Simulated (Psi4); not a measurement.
# C4H6 (cyclobutene) at TPSSh/def2-SVP

What is the vertical ionisation energy of C4H6 (cyclobutene) at TPSSh/def2-SVP? 

The calculation is run with Psi4 1.11.

**Experimental background.**

From NIST CCCBDB, for the gas: dipole moment 0.13 D.

How close the calculation comes is told below.

## Step 1: The system as given

C4H6 has 10 atoms, charge 0, and is taken as a singlet. As SMILES, `C1=CCC1`. The coordinates come from a PBE0-D4/def2-TZVP relaxation.

Bond lengths: C1–C2 1.334 Å, C2–C3 1.508 Å, C1–C4 1.508 Å, C3–C4 1.558 Å, C1–H5 1.084 Å, C2–H6 1.084 Å, C3–H7 1.093 Å, C3–H8 1.094 Å, C4–H9 1.093 Å, C4–H10 1.094 Å. Some angles: C1–C2–C3 94.3°, C2–C1–C4 94.3°, C2–C3–C4 85.7°, C1–C4–C3 85.7°, C1–C2–H6 133.5°, C3–C2–H6 132.2°, C2–C1–H5 133.5°, C4–C1–H5 132.2°, C2–C3–H7 115.8°, C2–C3–H8 115.8°.

## Step 2: Energy and forces at TPSSh/def2-SVP

File calc.inp:

```
memory 1.6 GB

molecule system {
  0 1
  C     -0.330000     1.010500    -0.386400
  C     -1.095000     0.121800     0.249600
  C      0.015700    -0.884200     0.415100
  C      0.909300     0.154000    -0.327900
  H     -0.516400     1.994800    -0.800900
  H     -2.137500     0.111500     0.547000
  H     -0.118800    -1.833400    -0.110700
  H      0.317500    -1.095900     1.444600
  H      1.737300     0.553600     0.264000
  H      1.301000    -0.184000    -1.291300
  units angstrom
  symmetry c1
  no_reorient
  no_com
}

set reference rks
set puream true
set e_convergence 1e-09
set d_convergence 1e-08
set scf_type pk
set dft_radial_points 99
set dft_spherical_points 590

e = gradient('tpssh/def2-SVP')
```

Started as:

```
psi4 -i calc.inp -o calc.out -n 1
```

calc.out:

```text
[...]
  Running in c1 symmetry.
[...]
  Nuclear repulsion =  113.694935757934658
[...]
  Multiplicity = 1
[...]
  Nalpha       = 15
  Nbeta        = 15
[...]
    Number of basis functions: 86
[...]
   @RKS iter   1:  -155.53003253492361    2.97405e-02   9.00152e-03 ADIIS/DIIS
[...]
   @RKS iter  10:  -155.88068961313220   -3.86819e-11   6.68700e-09 DIIS
[...]
    Orbital Energies [Eh]
    ---------------------
    Doubly Occupied:
       1A    -10.124265     2A    -10.124262     3A    -10.118941
       4A    -10.118259     5A     -0.830791     6A     -0.629487
       7A     -0.618064     8A     -0.491570     9A     -0.481175
      10A     -0.442050    11A     -0.364396    12A     -0.344719
      13A     -0.312392    14A     -0.301789    15A     -0.238166
[...]
  @RKS Final Energy:  -155.88068961313220
   => Energetics <=
    Nuclear Repulsion Energy =            113.6949357579346582
    One-Electron Energy =                -433.1945634826740275
    Two-Electron Energy =                 185.2778386568800215
    DFT Exchange-Correlation Energy =     -21.6589005452728642
    Empirical Dispersion Energy =           0.0000000000000000
    VV10 Nonlocal Energy =                  0.0000000000000000
    Total Energy =                       -155.8806896131322048
[...]
 Multipole Moments:
 ------------------------------------------------------------------------------------
     Multipole            Electronic (a.u.)      Nuclear  (a.u.)        Total (a.u.)
 ------------------------------------------------------------------------------------
 L = 1.  Multiply by 2.5417464519 to convert [e a0] to [Debye]
 Dipole X            :          4.6181893           -4.5672791            0.0509103
 Dipole Y            :         -3.7427091            3.7023514           -0.0403576
 Dipole Z            :          0.4676613           -0.4627939            0.0048673
 Magnitude           :                                                    0.0651482
[...]
  -Total Gradient:
     Atom            X                  Y                   Z
    ------   -----------------  -----------------  -----------------
       1       -0.004991450296    -0.005433618572     0.003984571270
       2        0.004579618226     0.005754685495    -0.004024330325
       3        0.000079827700    -0.001554292862     0.000649334436
       4        0.001549043632     0.000247595423    -0.000493294779
       5        0.001096175680    -0.006391312411     0.002721407945
       6        0.006760980352     0.000172924507    -0.001974799929
       7        0.000739808126     0.006007411638     0.002938689619
       8       -0.001818989016     0.001631271499    -0.006193746079
       9       -0.005294284487    -0.002378359255    -0.003361030399
      10       -0.002702057878     0.001944747874     0.005753070505
[...]
```

Wall time 49 s (1 thread of Intel Xeon Platinum 8488C (Sapphire Rapids), shared host); peak memory 0.97 GiB.

## Step 3: The doublet cation

File run.py:

```python
import psi4

psi4.set_memory('1600 MB')
psi4.set_num_threads(1)
psi4.set_output_file('run.log', False)

geom = psi4.geometry("""
1 2
C     -0.330000     1.010500    -0.386400
C     -1.095000     0.121800     0.249600
C      0.015700    -0.884200     0.415100
C      0.909300     0.154000    -0.327900
H     -0.516400     1.994800    -0.800900
H     -2.137500     0.111500     0.547000
H     -0.118800    -1.833400    -0.110700
H      0.317500    -1.095900     1.444600
H      1.737300     0.553600     0.264000
H      1.301000    -0.184000    -1.291300
symmetry c1
""")

options = {'basis': 'def2-SVP', 'reference': 'uks', 'puream': True, 'e_convergence': 1e-09, 'd_convergence': 1e-08, 'scf_type': 'pk', 'dft_radial_points': 99, 'dft_spherical_points': 590, 'maxiter': 200}
psi4.set_options(options)

energy_value, wavefunction = psi4.gradient("tpssh", return_wfn=True)
print('gradient / Eh bohr^-1')
print(energy_value.np.round(6))
print(f'energy = {wavefunction.energy():.10f} Eh')
```

Started as:

```
python run.py
```

run.log:

```text
[...]
  Running in c1 symmetry.
[...]
  Nuclear repulsion =  113.694935757934644
[...]
  Multiplicity = 2
[...]
  Nalpha       = 15
  Nbeta        = 14
[...]
    Number of basis functions: 86
[...]
   @UKS iter   1:  -155.35574153217070    2.04032e-01   6.64185e-03 DIIS/ADIIS
[...]
   @UKS iter  12:  -155.53514737918456   -4.26326e-13   6.87728e-09 DIIS
[...]
   @S^2 Observed:                7.534395499E-01
[...]
  @UKS Final Energy:  -155.53514737918456
   => Energetics <=
    Nuclear Repulsion Energy =            113.6949357579346440
    One-Electron Energy =                -425.3150686205827924
    Two-Electron Energy =                 177.4747964149940458
    DFT Exchange-Correlation Energy =     -21.3898109315304872
    Empirical Dispersion Energy =           0.0000000000000000
    VV10 Nonlocal Energy =                  0.0000000000000000
    Total Energy =                       -155.5351473791845649
[...]
 Multipole Moments:
 ------------------------------------------------------------------------------------
     Multipole            Electronic (a.u.)      Nuclear  (a.u.)        Total (a.u.)
 ------------------------------------------------------------------------------------
 L = 1.  Multiply by 2.5417464519 to convert [e a0] to [Debye]
 Dipole X            :         -1.4038628            1.1099155           -0.2939473
 Dipole Y            :          1.1126720           -0.8796648            0.2330072
 Dipole Z            :         -0.1338569            0.1058212           -0.0280357
 Magnitude           :                                                    0.3761427
[...]
  -Total Gradient:
     Atom            X                  Y                   Z
    ------   -----------------  -----------------  -----------------
       1       -0.072849993203    -0.052656628457     0.045415862192
       2        0.040092840902     0.078613018590    -0.048536511105
       3        0.006432892005    -0.015933988939     0.005691396606
       4        0.017472609917    -0.003025651038    -0.003415634268
       5        0.003123970453    -0.008236957811     0.003028216293
       6        0.009033211680    -0.001390311165    -0.001872837150
       7        0.005566758923     0.008851595361     0.000710790484
       8        0.002805788393     0.004128582016    -0.009150922173
       9       -0.007238956229    -0.007508851453    -0.000856828075
      10       -0.004440088373    -0.002840039627     0.008986370933
[...]
```

On the terminal:

```text
gradient / Eh bohr^-1
[[-0.07285  -0.052657  0.045416]
 [ 0.040093  0.078613 -0.048537]
 [ 0.006433 -0.015934  0.005691]
 [ 0.017473 -0.003026 -0.003416]
 [ 0.003124 -0.008237  0.003028]
 [ 0.009033 -0.00139  -0.001873]
 [ 0.005567  0.008852  0.000711]
 [ 0.002806  0.004129 -0.009151]
 [-0.007239 -0.007509 -0.000857]
 [-0.00444  -0.00284   0.008986]]
energy = -155.5351473792 Eh
```

Wall time 86 s (1 thread of Intel Xeon Platinum 8488C (Sapphire Rapids), shared host); peak memory 0.96 GiB.

## Step 4: Results

Level: TPSSh/def2-SVP.

```
                                          quantity          value
                        singlet C4H6: total energy  -155.88069 Eh
                       singlet C4H6: dipole moment         0.17 D
                         singlet C4H6: HOMO energy       -6.48 eV
                         singlet C4H6: LUMO energy        0.20 eV
                       singlet C4H6: HOMO–LUMO gap        6.68 eV
            singlet C4H6: largest force on an atom     0.431 eV/Å
                      doublet cation: total energy  -155.53515 Eh
doublet cation: HOMO energy (highest over α and β)      -14.77 eV
 doublet cation: LUMO energy (lowest over α and β)      -12.26 eV
                              doublet cation: ⟨S²⟩          0.753
          doublet cation: largest force on an atom     5.179 eV/Å
vertical ionisation energy (to the doublet cation)       9.403 eV
```

**Reading.** The vertical ionisation energy comes to 9.40 eV (217 kcal/mol). The largest force (singlet C4H6) is 0.43 eV/Å: the shape isn't a stationary point for this species at this level. The negative HOMO energy of the first species, 6.48 eV, lies 2.92 eV below that difference. At TPSSh/def2-SVP: Experiment gives 0.13 D for the dipole moment (NIST CCCBDB), so the computed value is 0.04 D (27 %) too high.
